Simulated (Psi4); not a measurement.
# C3H4 (cyclopropene) at revPBE/aug-cc-pVDZ

What is the vertical electron affinity of C3H4 (cyclopropene) at revPBE/aug-cc-pVDZ? 

The calculation is run with Psi4 1.11.

4 further runs of the same task are left out: 4 set aside as unsound or not needed.

**Measured values to compare with.**

From NIST CCCBDB, for the gas: dipole moment 0.45 D.

The results are compared with them further down.

**1. The structure to begin with**

The species is C3H4 (7 atoms), meant as a singlet with charge 0. SMILES: `C1=CC1`. The shape is that of a PBE0-D4/def2-TZVP optimisation.

Bond lengths: C1–C2 1.287 Å, C1–C3 1.498 Å, C2–C3 1.498 Å, C1–H4 1.076 Å, C2–H5 1.076 Å, C3–H6 1.091 Å, C3–H7 1.091 Å. Some angles: C1–C2–C3 64.6°, C2–C1–C3 64.6°, C1–C3–C2 50.9°, C1–C2–H5 149.8°, C3–C2–H5 145.6°, C2–C1–H4 149.8°, C3–C1–H4 145.6°, C1–C3–H6 119.6°, C1–C3–H7 119.6°, C2–C3–H6 119.6°.

**2. A single-point energy at revPBE/aug-cc-pVDZ**

c3h4.in

```
memory 1600 MB

molecule {
  0 1
  C
  C 1 1.287017
  C 2 1.49816 1 64.56227
  H 1 1.076388 2 149.84639 3 179.99948
  H 2 1.076389 1 149.8456 4 -0.0005
  H 3 1.090541 2 119.63783 5 74.29434
  H 3 1.090546 6 113.59079 2 150.38344
  symmetry c1
}

set {
  basis                aug-cc-pVDZ
  puream               true
  e_convergence        1e-09
  d_convergence        1e-08
  scf_type             pk
  dft_radial_points    99
  dft_spherical_points 590
}

E, wfn = energy("revpbe", return_wfn=True)
```

Command:

```sh
$ psi4 -n 1 c3h4.in c3h4.out
```

c3h4.out, shortened:

```text
[...]
  Running in c1 symmetry.
[...]
  Nuclear repulsion =   64.112494693550445
[...]
  Multiplicity = 1
[...]
  Nalpha       = 11
  Nbeta        = 11
[...]
    Number of basis functions: 105
[...]
   @RKS iter   1:  -116.14374868043264    7.63705e-03   8.37090e-03 DIIS/ADIIS
[...]
   @RKS iter  11:  -116.60254332872660   -3.90799e-12   1.72477e-09 DIIS
[...]
    Orbital Energies [Eh]
    ---------------------
    Doubly Occupied:
       1A     -9.922478     2A     -9.921497     3A     -9.916976
       4A     -0.803856     5A     -0.539963     6A     -0.509791
       7A     -0.454199     8A     -0.390350     9A     -0.306942
      10A     -0.260563    11A     -0.221704
[...]
  @RKS Final Energy:  -116.60254332872660
   => Energetics <=
    Nuclear Repulsion Energy =             64.1124946935504454
    One-Electron Energy =                -282.1391756134515276
    Two-Electron Energy =                 119.1266452192271004
    DFT Exchange-Correlation Energy =     -17.7025076280526079
    Empirical Dispersion Energy =           0.0000000000000000
    VV10 Nonlocal Energy =                  0.0000000000000000
    Total Energy =                       -116.6025433287265969
[...]
 Multipole Moments:
 ------------------------------------------------------------------------------------
     Multipole            Electronic (a.u.)      Nuclear  (a.u.)        Total (a.u.)
 ------------------------------------------------------------------------------------
 L = 1.  Multiply by 2.5417464519 to convert [e a0] to [Debye]
 Dipole X            :         -0.0000061            0.0000029           -0.0000032
 Dipole Y            :          1.0463546           -0.8556909            0.1906637
 Dipole Z            :         -0.0000056            0.0000048           -0.0000008
 Magnitude           :                                                    0.1906637
[...]
```

Wall time 24 s (1 thread of AMD EPYC 7R43 (Zen 3), shared host); peak memory 0.68 GiB.

**3. The doublet anion, same level**

input.json

```json
{
  "schema_name": "qcschema_input",
  "schema_version": 1,
  "molecule": {
    "schema_name": "qcschema_molecule",
    "schema_version": 2,
    "symbols": ["C", "C", "C", "H", "H", "H", "H"],
    "geometry": [-1.42124412, -0.46965363, -0.71180314, 0.40623443, 1.05529866, -1.21180577, 0.64458558, -0.371917, 1.22159456, -3.20325586, -1.30678341, -1.22280398, 1.26736372, 2.42376273, -2.4460048, 0.32208492, 0.6009707, 3.00946444, 1.98423133, -1.93167804, 1.3613398],
    "molecular_charge": -1,
    "molecular_multiplicity": 2,
    "fix_symmetry": "c1"
  },
  "driver": "energy",
  "model": {
    "method": "revpbe",
    "basis": "aug-cc-pVDZ"
  },
  "keywords": {
    "reference": "uks",
    "puream": true,
    "e_convergence": 1e-09,
    "d_convergence": 1e-08,
    "scf_type": "pk",
    "dft_radial_points": 99,
    "dft_spherical_points": 590,
    "maxiter": 100
  }
}
```

Command:

```sh
$ psi4 --qcschema input.json -n 1 --memory 1600MB
```

stdout, shortened:

```text
[...]
  Running in c1 symmetry.
[...]
  Nuclear repulsion =   64.112493733963035
[...]
  Multiplicity = 2
[...]
  Nalpha       = 12
  Nbeta        = 11
[...]
    Number of basis functions: 105
[...]
   @UKS iter   1:  -115.67724593650794    4.74140e-01   1.10135e-02 DIIS/ADIIS
[...]
   @UKS iter  17:  -116.57941608662378   -1.08855e-11   4.85279e-09 DIIS
[...]
   @S^2 Observed:                7.500658353E-01
[...]
    Orbital Energies [Eh]
    ---------------------
    Alpha Occupied:
       1A     -9.796538     2A     -9.796358     3A     -9.795483
       4A     -0.680160     5A     -0.418393     6A     -0.383050
       7A     -0.329377     8A     -0.270206     9A     -0.183150
      10A     -0.137820    11A     -0.098655    12A      0.062944
    Alpha Virtual:
      13A      0.068157    14A      0.079960    15A      0.087451
      16A      0.088028    17A      0.136216    18A      0.138061
      19A      0.160685    20A      0.164273    21A      0.178630
      22A      0.180884    23A      0.182086    24A      0.185326
      25A      0.205354    26A      0.208748    27A      0.255672
[...]
  @UKS Final Energy:  -116.57941608662378
   => Energetics <=
    Nuclear Repulsion Energy =             64.1124937339630350
    One-Electron Energy =                -284.8247663374173726
    Two-Electron Energy =                 121.9095120103930299
    DFT Exchange-Correlation Energy =     -17.7766554935624832
    Empirical Dispersion Energy =           0.0000000000000000
    VV10 Nonlocal Energy =                  0.0000000000000000
    Total Energy =                       -116.5794160866237803
[...]
 Multipole Moments:
 ------------------------------------------------------------------------------------
     Multipole            Electronic (a.u.)      Nuclear  (a.u.)        Total (a.u.)
 ------------------------------------------------------------------------------------
 L = 1.  Multiply by 2.5417464519 to convert [e a0] to [Debye]
 Dipole X            :          0.6984062            0.3856001            1.0840063
 Dipole Y            :         -0.4029675           -0.2224843           -0.6254518
 Dipole Z            :          1.3235704            0.7307669            2.0543372
 Magnitude           :                                                    2.4055272
[...]
```

The result, in JSON:

```text
{
 "driver": "energy",
 "model": {
  "method": "revpbe",
  "basis": "aug-cc-pVDZ"
 },
 "success": true,
 "return_result": -116.57941608662378,
 "properties": {
  "calcinfo_nbasis": 105,
  "calcinfo_nmo": 105,
  "calcinfo_nalpha": 12,
  "calcinfo_nbeta": 11,
  "calcinfo_natom": 7,
  "nuclear_repulsion_energy": 64.11249373396303,
  "return_energy": -116.57941608662378,
  "scf_one_electron_energy": -284.8247663374174,
  "scf_two_electron_energy": 121.90951201039303,
  "scf_xc_energy": -17.776655493562483,
  "scf_dipole_moment": [1.084006311502474, -0.6254517712143945, 2.0543372254098196],
  "scf_total_energy": -116.57941608662378,
  "scf_iterations": 17
 }
}
```

Wall time 52 s (1 thread of AMD EPYC 7R43 (Zen 3), shared host); peak memory 0.68 GiB.

**4. Summary of results**

Level: revPBE/aug-cc-pVDZ.

| quantity | value |
| --- | --- |
| singlet C3H4: total energy | -116.60254 Eh |
| singlet C3H4: dipole moment | 0.48 D |
| singlet C3H4: HOMO energy | -6.03 eV |
| singlet C3H4: LUMO energy | -0.96 eV |
| singlet C3H4: HOMO–LUMO gap | 5.07 eV |
| doublet anion: total energy | -116.57942 Eh |
| doublet anion: HOMO energy (highest over α and β) | 1.71 eV |
| doublet anion: LUMO energy (lowest over α and β) | 1.85 eV |
| doublet anion: ⟨S²⟩ | 0.750 |
| vertical electron affinity (to the doublet anion) | -0.629 eV |

**Reading.** The anion lies 0.63 eV (14.5 kcal/mol) above the neutral: the electron isn't bound at this level, and such a value depends on the basis. At revPBE/aug-cc-pVDZ: The measured dipole moment is 0.45 D (NIST CCCBDB); the computed value is 0.03 D (8 %) too high. The HOMO (doublet anion) lies at positive energy, 1.71 eV, as semi-local functionals often give for anions; only total energies tell whether the electron is bound.
